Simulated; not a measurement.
Data sheet: CaI2 (DFT)

CaI2:
```xyz
3
Lattice="4.5435 0.0000 0.0000 -2.2718 3.9348 0.0000 0.0000 0.0000 7.8707" Properties=species:S:1:pos:R:3 pbc="T T T"
Ca     0.0000     0.0000     0.0000
I      0.0000     2.6232     1.7632
I      2.2718     1.3116     6.1075
```

Space group P-3m1 (No. 164), CdI2 type; conventional cell a = b = 4.544 Å, c = 7.871 Å, α = β = 90.00°, γ = 120.00°.

Method: PBE in a plane-wave PAW code. Geometry: relaxed at this level of theory. Other levels are named where they apply.

Cell and energy:

```
Quantity                                                        Value
-----------------------------------------------------  --------------
Volume per atom                                              46.90 Å³
Density                                                    3.47 g/cm³
Formation energy from the elements (no fitted shifts)  -1650 meV/atom
```

Electronic structure:

```
Item                                                                        Value
--------------------------------------------  -----------------------------------
Band gap                                                       3.90 eV (indirect)
Valence-band maximum                                                         at Γ
Conduction-band minimum                               at M (3 equivalent valleys)
Smallest direct gap on the standard path                                  4.35 eV
Electron effective mass                       0.39, 1.6, 12 mₑ (principal values)
Hole effective mass, band 1 of 2 at the edge        1.5 along x, 9.5 along z (mₑ)
Hole effective mass, band 2 of 2 at the edge       0.35 along x, 9.5 along z (mₑ)
```

Measured values beside these (the calculation is for a static lattice, so differences also hold thermal and zero-point effects unless the basis says static lattice):

| quantity | measured | PBE | basis and source |
|---|---|---|---|
| ΔH_f (eV/atom) | -1.85 | -1.65 | room temperature; 298 K; as given in Amanda Wang, Ryan Kingsbury, Matthew McDermott et al., Scientific Reports (2021), doi:10.1038/s41598-021-94550-5 |

The workflow started from an entry of the Crystallography Open Database (COD). Its standing as an ambient phase is unchecked. Symmetry was held in the PBE relaxation; its stability against distortions is not shown here. The volume lies over 15 % above that of the usual cell of this phase: another minimum, or an error of the functional. A crystal of weakly bound layers computed without a dispersion correction: the cell and the soft elastic constants depend strongly on that. The references are the lowest solids computed at this level, not always the standard phases. Spin–orbit coupling is left out wherever it is not named.

Potentials: the later of the program's two PAW sets.
